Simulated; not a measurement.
With plane-wave PAW PBE+D3(BJ), Se in the trigonal Se type structure (P3_121) relaxes to a = 4.066 Å, c = 5.130 Å. Se has 2 nearest neighbours from 2.44 Å (bent).

The Kohn–Sham gap is 0.47 eV (indirect). The valence maximum lies on the L–H line, 77 % of the way from L and the conduction minimum at H (2 equivalent valleys).

Measured, for comparison: gap (eV) 1.95 [optical gap; temperature not stated; as given in Hadeel Moustafa, Jiban Kangsabanik, Fabian Bertoldo et al., Physical Review Materials (2024), arXiv:2306.05092] against 0.47 (no spin–orbit coupling). The calculation is for a static lattice.

The cell was relaxed with PBE+D3(BJ) under the symmetry of its start. Scalar-relativistic: spin–orbit coupling is off unless named, which matters more the heavier the elements.

Potentials: the later of the program's two PAW sets.
